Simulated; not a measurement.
# AlSiH (triplet): one geometry, many settings at distance Si1–Al2 = 3.799 Å

Aim: run AlSiH (triplet) at one geometry under a spread of methods and options, and see what each costs and gives.

Program: an electronic-structure code, Gaussian basis. Level of theory: the settings change from run to run. These are calculated values, not measurements.

31 further runs of the same task are left out: 2 for a mislabelled method, 23 that didn't finish, 6 set aside as unsound or not needed.

## Step 1: The geometry

The geometry derives from a PBE0/def2-TZVP stationary point (not a proven minimum). One bond is set to the value named and the two fragments are kept rigid.

3 atoms, charge 0, spin multiplicity 3.

Atoms are counted from 1 here; the program's logs count them from 0.

Bond lengths: Si1–H3 1.598 Å.

## Step 2: CASCI(4,6)/6-31G

in.yaml reads:

```yaml
crystal:
  periodic: [false, false, false]
  atoms:
    - {symbol: Si, position_ang: [0.000000, -0.464031, 1.549596]}
    - {symbol: Al, position_ang: [0.000000, -0.425622, -2.249210]}
    - {symbol: H, position_ang: [0.000000, 0.889653, 0.699615]}
basis:
  gaussian: {orbitals: 6-31G}
magnetization: {spin_polarized: false, initial_magnetization: 2}
correlation: {active_space: {window: {electrons: 4, orbitals: 6}, fixed_orbitals: true, states: [{multiplicity: 3, weights: [0.5, 0.5, 1]}, {multiplicity: 5, weights: [1]}], root: 2}}
accuracy: high
```

Launch:

```sh
> dft run in.yaml --threads 1 --pin off --events-out ev --progress --plain --max-ram 2393MiB
```

The log of the run:

```text
Functional definition: HF
  name "HF"
  cite "Fock, Z. Phys. 61, 126 (1930) doi:10.1007/BF01340294"
  parent pbe
  exchange = exact_x
  correlation = 0
578 factors; integrals over basis functions are off by at most 3.8e-9 eV
mean field evaluation 1: about -14455.1320 eV, gradient 7.3e0 eV
mean field evaluation 2: about -14455.1329 eV, gradient 7.3e0 eV
mean field evaluation 4: about -14455.7913 eV, gradient 1.8e0 eV
mean field evaluation 8: about -14456.0619 eV, gradient 1.1e0 eV
mean field evaluation 16: about -14456.2080 eV, gradient 7.9e-3 eV
mean field evaluation 32: about -14455.8336 eV, gradient 2.0e-8 eV
mean field evaluation 64: about -14455.8383 eV, gradient 6.5e-2 eV
mean field evaluation 96: about -14456.1230 eV, gradient 5.3e-1 eV
mean field evaluation 128: about -14455.5022 eV, gradient 1.2e0 eV
mean field evaluation 160: about -14455.8257 eV, gradient 8.1e-1 eV
mean field evaluation 192: about -14456.2080 eV, gradient 6.7e-4 eV
mean field -14456.20799736 eV, -531.2558451332 hartree, gradient 1.2e-8 eV, S^2 2.000000; 18 other end points of the search recorded, 0 dependent functions left out
reference -14456.20799736 eV, -531.2558451332 hartree; 15, 13 occupied and 13, 15 virtual orbitals, 578 factors
state -14456.34350444 eV, -531.2608249267 hartree
state -14455.66157546 eV, -531.2357644989 hartree
state -14455.58947911 eV, -531.2331150068 hartree
state -14454.09320088 eV, -531.1781277962 hartree
Total energy: -14455.58947911 eV, -531.2331150068 hartree
```

Run time: 2 s. Hardware: 1 thread of Intel Xeon Platinum 8259CL at 2.50GHz, shared host.

From the report: 112 determinants; active occupations (of the averaged states) 1.65, 0.97, 0.64, 0.46, 0.20, 0.08.

## Step 3: MRCISD+Q(4,7)/6-31G

in.yaml reads:

```yaml
crystal:
  periodic: [false, false, false]
  atoms:
    - {symbol: Si, position_ang: [0.000000, -0.464031, 1.549596]}
    - {symbol: Al, position_ang: [0.000000, -0.425622, -2.249210]}
    - {symbol: H, position_ang: [0.000000, 0.889653, 0.699615]}
basis:
  gaussian: {orbitals: 6-31G}
magnetization: {spin_polarized: false, initial_magnetization: 2}
correlation: {method: fic_mrcisd_q, electrons: outside_noble_gas, active_space: {window: {electrons: 4, orbitals: 7}}}
```

Launched as before.

The log of the run, cut to the lines that bear on the results:

```text
Functional definition: HF
  name "HF"
  cite "Fock, Z. Phys. 61, 126 (1930) doi:10.1007/BF01340294"
  parent pbe
[...]
310 factors; integrals over basis functions are off by at most 2.1e-4 eV
[...]
mean field -14456.20791992 eV, -531.2558422875 hartree, gradient 2.5e-6 eV, S^2 2.000000; 18 other end points of the search recorded, 0 dependent functions left out
reference -14456.20791992 eV, -531.2558422875 hartree; 15, 13 occupied and 13, 15 virtual orbitals, 310 factors
state -14457.05597956 eV, -531.2870079045 hartree
contracted CI cycle   1: correlation 0.00000000 eV, 0.0000000000 hartree, residual 6.79e0 eV
contracted CI cycle   2: correlation -1.40415623 eV, -0.0516017896 hartree, residual 1.33e0 eV
contracted CI cycle   3: correlation -1.47939000 eV, -0.0543665796 hartree, residual 4.27e-1 eV
contracted CI cycle   4: correlation -1.48696765 eV, -0.0546450533 hartree, residual 1.50e-1 eV
[...]
contracted CI cycle   8: correlation -1.57903802 eV, -0.0580285771 hartree, residual 2.00e-2 eV
contracted CI cycle   9: correlation -1.57905125 eV, -0.0580290632 hartree, residual 1.01e-2 eV
contracted CI cycle  10: correlation -1.57905411 eV, -0.0580291681 hartree, residual 5.13e-3 eV
contracted CI cycle  11: correlation -1.57905476 eV, -0.0580291921 hartree, residual 2.02e-3 eV
contracted CI cycle  12: correlation -1.57905489 eV, -0.0580291968 hartree, residual 7.63e-4 eV
state -14456.94850071 eV, -531.2830581296 hartree; corrected -14458.65867382 eV, -531.3459058319 hartree
state -14456.94850071 eV, -531.2830581296 hartree; corrected -14458.65867382 eV, -531.3459058319 hartree
the orbitals are reached from a further start. From the first start the search ends at -14457.05594682 eV, -531.2870067011 hartree
WARN: the results are in doubt because another end's mean lies 0.107 eV lower, and its corrected mean 0.019 eV higher
Total energy: -14458.65867382 eV, -531.3459058319 hartree
In doubt: another end's mean lies 0.107 eV lower, and its corrected mean 0.019 eV higher
```

It took 8 s on 1 thread of Intel Xeon Platinum 8259CL at 2.50GHz, shared host.

From the report: 220 determinants; active occupations 1.96, 0.91, 0.91, 0.09, 0.09, 0.03, 0.00. The program marks this result as in doubt; its last lines say why.

## Step 4: CCSD(T) on UHF/def2-SVPD

in.yaml reads:

```yaml
crystal:
  periodic: [false, false, false]
  atoms:
    - {symbol: Si, position_ang: [0.000000, -0.464031, 1.549596]}
    - {symbol: Al, position_ang: [0.000000, -0.425622, -2.249210]}
    - {symbol: H, position_ang: [0.000000, 0.889653, 0.699615]}
basis:
  gaussian: {orbitals: def2-SVPD}
magnetization: {spin_polarized: true, initial_magnetization: 2}
correlation: {method: ccsd_t, electrons: outside_noble_gas}
scf: {lower_state_search: light}
```

The command is unchanged.

The log of the run, cut to the lines that bear on the results:

```text
Functional definition: HF
  name "HF"
  cite "Fock, Z. Phys. 61, 126 (1930) doi:10.1007/BF01340294"
  parent pbe
[...]
523 factors; integrals over basis functions are off by at most 7.0e-4 eV
[...]
mean field -14452.97022885 eV, -531.1368593351 hartree, gradient 5.1e-6 eV, S^2 2.041365; 33 other end points of the search recorded, 0 dependent functions left out
determinant -14452.97022885 eV, -531.1368593351 hartree, with singles and doubles -14456.96539128 eV, -531.2836788464 hartree
determinant -14452.74748183 eV, -531.1286735332 hartree, with singles and doubles -14456.72511917 eV, -531.2748490092 hartree
determinant -14452.60427000 eV, -531.1234105956 hartree, with singles and doubles -14456.50899632 eV, -531.2669066409 hartree
determinant -14452.57830505 eV, -531.1224564013 hartree, with singles and doubles -14456.45977470 eV, -531.2650977799 hartree
[...]
determinant -14452.74748183 eV, -531.1286735332 hartree, with singles and doubles -14456.74583664 eV, -531.2756103622 hartree
determinant -14452.60427000 eV, -531.1234105956 hartree, with singles and doubles -14456.50857347 eV, -531.2668911017 hartree
determinant -14452.57830505 eV, -531.1224564013 hartree, with singles and doubles -14456.46147724 eV, -531.2651603470 hartree
determinant -14452.51530792 eV, -531.1201412993 hartree, with singles and doubles -14456.42013247 eV, -531.2636409549 hartree
10 core orbitals not correlated: weight in the atoms' cores, before any rotation towards them, 1.000 or more for the frozen orbitals, at most 0.000 for the correlated occupied ones
reference -14452.97022885 eV, -531.1368593351 hartree; 5, 3 occupied and 41, 43 virtual orbitals, 523 factors
second order -2.89761316 eV of doubles, -0.00000000 eV of singles
cycle   1  -3.99839977 eV  change   -1.1e-6 eV  update   1.9e-6
perturbative correction -0.13531633 eV, -0.0049727833 hartree
Total energy: -14457.10394494 eV, -531.2887705997 hartree
```

Wall time 36 s (1 thread of Intel Xeon Platinum 8259CL at 2.50GHz, shared host).

From the report: ⟨S²⟩ of the determinant 2.041 (pure triplet: 2.00); correlation -4.1337 eV; T1 0.044; largest double amplitude 0.11.

## Step 5: All runs side by side

Where basis and cores are those of an earlier FCI/6-31G run (-14458.6337 eV), and the state is the same kind, the miss against it is given. † marks a result that the program doubts.

```tsv
level	correlated	functions	energy (eV)	from FCI (meV)	time
CASCI(4,6)/6-31G (excited root 2 of an average)		28	-14455.5895		2 s
MRCISD+Q(4,7)/6-31G †	outside noble gas	28	-14458.6587	-24.9	8 s
CCSD(T) on UHF/def2-SVPD	outside noble gas	56	-14457.1039		36 s
```

## Step 6: Summary of results

| quantity | value |
| --- | --- |
| runs | 3 |
| quickest | CASCI(4,6)/6-31G (excited root 2 of an average), 2 s |
| slowest | CCSD(T) on UHF/def2-SVPD, 36 s |

In words: Total energies in different bases, with other cores or another treatment of relativity can't be set against each other. CCSD(T) on UHF/def2-SVPD took 18 times as long as CASCI(4,6)/6-31G (excited root 2 of an average); the jobs differ in more than the method.
